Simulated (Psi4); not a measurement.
# CHFO (formyl fluoride): B3LYP/6-31G(d) (spherical functions)

Aim: the vertical ionisation energy of CHFO (formyl fluoride) at B3LYP/6-31G* (spherical functions), from 2 runs. 

Program for the calculation: Psi4 1.11.

1 further run of the same task is left out (set aside as unsound or not needed).

**The experiment to reproduce.**

NIST CCCBDB quotes, for the gas: dipole moment 2.02 D.

The runs below are set against these values where they give the same quantity.

## (1) The structure to begin with

CHFO: 4 atoms, total charge 0, spin state singlet. SMILES: `O=CF`. The coordinates come from a PBE0-D4/def2-TZVP relaxation.

Bond lengths: O1–C2 1.174 Å, C2–F3 1.336 Å, C2–H4 1.097 Å. Angles: O1–C2–F3 122.9°, O1–C2–H4 127.8°, F3–C2–H4 109.3°.

## (2) Energy and gradient at B3LYP/6-31G(d) (spherical functions)

The input, input.json:

```json
{
 "schema_name": "qcschema_input",
 "schema_version": 1,
 "molecule": {
  "schema_name": "qcschema_molecule",
  "schema_version": 2,
  "symbols": ["O", "C", "F", "H"],
  "geometry": [-1.68060903, 0.3801751, 1.5642019, -0.08768329, 0.12759431, 0.04085588, 1.10586773, -2.06322188, -0.34359, 0.6624246, 1.55547137, -1.26148667],
  "molecular_charge": 0,
  "molecular_multiplicity": 1,
  "fix_symmetry": "c1"
 },
 "driver": "gradient",
 "model": {
  "method": "b3lyp",
  "basis": "6-31G*"
 },
 "keywords": {
  "puream": true,
  "e_convergence": 1e-09,
  "d_convergence": 1e-08,
  "scf_type": "pk",
  "dft_radial_points": 99,
  "dft_spherical_points": 590
 }
}
```

Started as:

```bash
psi4 --qcschema input.json -n 1 --memory 2200MB
```

stdout, shortened:

```text
[...]
  Running in c1 symmetry.
[...]
  Nuclear repulsion =   67.665503844173571
[...]
  Multiplicity = 1
[...]
  Nalpha       = 12
  Nbeta        = 12
[...]
    Number of basis functions: 44
[...]
   @RKS iter   1:  -213.63891558793074   -2.18120e-01   1.28191e-02 ADIIS/DIIS
[...]
   @RKS iter  11:  -213.75915509527198   -5.11591e-13   1.60079e-09 DIIS
[...]
    Orbital Energies [Eh]
    ---------------------
    Doubly Occupied:
       1A    -24.729420     2A    -19.180784     3A    -10.359361
       4A     -1.257504     5A     -1.091508     6A     -0.661799
       7A     -0.567467     8A     -0.503504     9A     -0.496299
      10A     -0.412607    11A     -0.387736    12A     -0.324261
[...]
  @RKS Final Energy:  -213.75915509527198
   => Energetics <=
    Nuclear Repulsion Energy =             67.6655038441735712
    One-Electron Energy =                -428.4872907796310528
    Two-Electron Energy =                 167.1476197504674985
    DFT Exchange-Correlation Energy =     -20.0849879102820097
    Empirical Dispersion Energy =           0.0000000000000000
    VV10 Nonlocal Energy =                  0.0000000000000000
    Total Energy =                       -213.7591550952719786
[...]
 Multipole Moments:
 ------------------------------------------------------------------------------------
     Multipole            Electronic (a.u.)      Nuclear  (a.u.)        Total (a.u.)
 ------------------------------------------------------------------------------------
 L = 1.  Multiply by 2.5417464519 to convert [e a0] to [Debye]
 Dipole X            :          0.6481180           -0.2277781            0.4203399
 Dipole Y            :         -1.4638870            1.8022228            0.3383358
 Dipole Z            :         -0.1050429           -0.4500990           -0.5551418
 Magnitude           :                                                    0.7741700
[...]
  -Total Gradient:
     Atom            X                  Y                   Z
    ------   -----------------  -----------------  -----------------
       1        0.018754628239    -0.004840292163    -0.017229763476
       2       -0.013159529595    -0.002000813954     0.014131161106
       3       -0.005410718097     0.007848756126     0.002530350885
       4       -0.000182031615    -0.001019883657     0.000570490834
[...]
```

The result, in JSON:

```text
{
 "driver": "gradient",
 "model": {
  "method": "b3lyp",
  "basis": "6-31G*"
 },
 "success": true,
 "return_result": [0.018754628239189386, -0.00484029216288176, -0.01722976347619637, -0.013159529595198977, -0.002000813953964037, 0.014131161106470003, -0.005410718097478617, 0.007848756126007828, 0.00253035088537025, -0.0001820316150102641, -0.0010198836565960823, 0.0005704908342486353],
 "properties": {
  "calcinfo_nbasis": 44,
  "calcinfo_nmo": 44,
  "calcinfo_nalpha": 12,
  "calcinfo_nbeta": 12,
  "calcinfo_natom": 4,
  "nuclear_repulsion_energy": 67.66550384417357,
  "return_energy": -213.75915509527198,
  "return_gradient": [0.018754628239189386, -0.00484029216288176, -0.01722976347619637, -0.013159529595198977, -0.002000813953964037, 0.014131161106470003, -0.005410718097478617, 0.007848756126007828, 0.00253035088537025, -0.0001820316150102641, -0.0010198836565960823, 0.0005704908342486353],
  "scf_one_electron_energy": -428.48729077963105,
  "scf_two_electron_energy": 167.1476197504675,
  "scf_xc_energy": -20.08498791028201,
  "scf_dipole_moment": [0.420339864102653, 0.33833581005065394, -0.555141821419671],
  "scf_total_energy": -213.75915509527198,
  "scf_total_gradient": [0.018754628239189386, -0.00484029216288176, -0.01722976347619637, -0.013159529595198977, -0.002000813953964037, 0.014131161106470003, -0.005410718097478617, 0.007848756126007828, 0.00253035088537025, -0.0001820316150102641, -0.0010198836565960823, 0.0005704908342486353],
  "scf_iterations": 11
 }
}
```

Wall time 4.8 s (1 thread of Intel Xeon 6975P-C (Granite Rapids), shared host); peak memory 0.49 GiB.

## (3) The doublet cation: the energy at UB3LYP/6-31G(d) (spherical functions)

The input, chfo_ase.py:

```python
import numpy as np
from ase.calculators.psi4 import Psi4
from ase import Atoms

a = Atoms(['O', 'C', 'F', 'H'], positions=[
    [-0.889340, 0.201180, 0.827740],
    [-0.046400, 0.067520, 0.021620],
    [0.585200, -1.091810, -0.181820],
    [0.350540, 0.823120, -0.667550],
])
calc = Psi4(atoms=a, method='b3lyp', basis='6-31G*', memory='2200MB', num_threads=1, charge=1, multiplicity=2, label='chfo', reference='uks')
calc.psi4.set_options({'puream': True, 'e_convergence': 1e-09, 'd_convergence': 1e-08, 'scf_type': 'pk', 'dft_radial_points': 99, 'dft_spherical_points': 590, 'maxiter': 100})
a.calc = calc

print(f'energy: {a.get_potential_energy():.6f} eV')
```

Started as:

```bash
python chfo_ase.py
```

chfo.dat, shortened:

```text
[...]
  Running in c1 symmetry.
[...]
  Nuclear repulsion =   67.665503781209736
[...]
  Multiplicity = 2
[...]
  Nalpha       = 12
  Nbeta        = 11
[...]
    Number of basis functions: 44
[...]
   @UKS iter   1:  -213.26021290209371    1.60582e-01   6.67527e-03 ADIIS/DIIS
[...]
   @UKS iter  14:  -213.30518064966904   -9.09495e-13   9.81090e-09 DIIS
[...]
   @S^2 Observed:                7.560655809E-01
[...]
    Orbital Energies [Eh]
    ---------------------
    Alpha Occupied:
       1A    -25.082878     2A    -19.661390     3A    -10.730282
       4A     -1.607182     5A     -1.529926     6A     -1.010279
       7A     -0.939799     8A     -0.898915     9A     -0.860718
      10A     -0.775441    11A     -0.760352    12A     -0.744566
    Alpha Virtual:
      13A     -0.381172    14A     -0.185859    15A     -0.135981
      16A     -0.049614    17A      0.173087    18A      0.183155
      19A      0.295723    20A      0.358166    21A      0.489231
      22A      0.535363    23A      0.592602    24A      0.659666
      25A      0.878332    26A      0.901203    27A      0.991811
[...]
  @UKS Final Energy:  -213.30518064966904
   => Energetics <=
    Nuclear Repulsion Energy =             67.6655037812097362
    One-Electron Energy =                -419.5500566366209796
    Two-Electron Energy =                 158.3158752469724391
    DFT Exchange-Correlation Energy =     -19.7365030412302431
    Empirical Dispersion Energy =           0.0000000000000000
    VV10 Nonlocal Energy =                  0.0000000000000000
    Total Energy =                       -213.3051806496690403
[...]
 Multipole Moments:
 ------------------------------------------------------------------------------------
     Multipole            Electronic (a.u.)      Nuclear  (a.u.)        Total (a.u.)
 ------------------------------------------------------------------------------------
 L = 1.  Multiply by 2.5417464519 to convert [e a0] to [Debye]
 Dipole X            :          0.2499906           -0.2277781            0.0222125
 Dipole Y            :         -0.7772728            1.8022228            1.0249501
 Dipole Z            :          0.0398975           -0.4500990           -0.4102015
 Magnitude           :                                                    1.1042107
[...]
```

Standard output:

```text
energy: -5804.329612 eV
```

Run time: 6.6 s. Hardware: 1 thread of Intel Xeon 6975P-C (Granite Rapids), shared host; peak memory 0.51 GiB.

## (4) Summary of results

At B3LYP/6-31G* (spherical functions):

| quantity | value |
| --- | --- |
| singlet CHFO: total energy | -213.75916 Eh |
| singlet CHFO: dipole moment | 1.97 D |
| singlet CHFO: HOMO energy | -8.82 eV |
| singlet CHFO: LUMO energy | -0.64 eV |
| singlet CHFO: HOMO–LUMO gap | 8.18 eV |
| singlet CHFO: largest force on an atom | 1.333 eV/Å |
| doublet cation: total energy | -213.30518 Eh |
| doublet cation: HOMO energy (highest over α and β) | -20.17 eV |
| doublet cation: LUMO energy (lowest over α and β) | -15.86 eV |
| doublet cation: ⟨S²⟩ | 0.756 |
| vertical ionisation energy (to the doublet cation) | 12.353 eV |

What this shows: Removing an electron at fixed nuclei costs 12.35 eV (1192 kJ/mol). The largest force (singlet CHFO) is 1.33 eV/Å: the shape isn't a stationary point for this species at this level. The negative HOMO energy of the first species, 8.82 eV, lies 3.53 eV below that difference. At B3LYP/6-31G*: Experiment gives 2.02 D for the dipole moment (NIST CCCBDB), so the computed value is 0.05 D (2.6 %) too low.
